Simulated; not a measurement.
According to plane-wave PAW r²SCAN+D4, SnSe₂ in the CdI2 type structure (P-3m1) relaxes to a = 3.829 Å, c = 6.285 Å. Sn has 6 nearest neighbours from 2.71 Å (octahedral); Se has 3 nearest neighbours from 2.71 Å (trigonal pyramidal). Its formation energy from the elements is -0.44 eV/atom, with no fitted shifts.

The Kohn–Sham gap is 0.96 eV (indirect). The screened hybrid HSE06 puts the gap at 1.30 eV. Gap from r²SCAN+D4 with spin–orbit coupling: 0.89 eV. Electrons at the band edge weigh 0.20, 0.45, 0.63 mₑ (principal values). The hole mass is 0.18, 1.1, 3.1 mₑ (principal values).

The bulk modulus is 217 kbar. Bader charges are Sn +1.38, Se -0.69 e.

Measured, for comparison: gap (eV) 0.98 [indirect; temperature not stated; as given in Joseph M. Gonzalez, Ivan I. Oleynik, Physical review. B. (2016), arXiv:1609.04381] against 0.96 (0.89 with spin–orbit coupling); HSE06 1.30; c (Å) 6.140 [temperature not stated; as given in Joseph M. Gonzalez, Ivan I. Oleynik, Physical review. B. (2016), arXiv:1609.04381] against 6.285; ΔH_f (eV/atom) -0.43 [room temperature; 298 K; as given in Yubo Zhang, Daniil A. Kitchaev, Julia Yang et al., npj Computational Materials (2018), doi:10.1038/s41524-018-0065-z] against -0.44. The calculation is for a static lattice.

The cell was relaxed with r²SCAN+D4 under the symmetry of its start. The references are the lowest solids computed at this level, not always the standard phases. Spin–orbit coupling is left out wherever it is not named.

Potentials: the later of the program's two PAW sets.
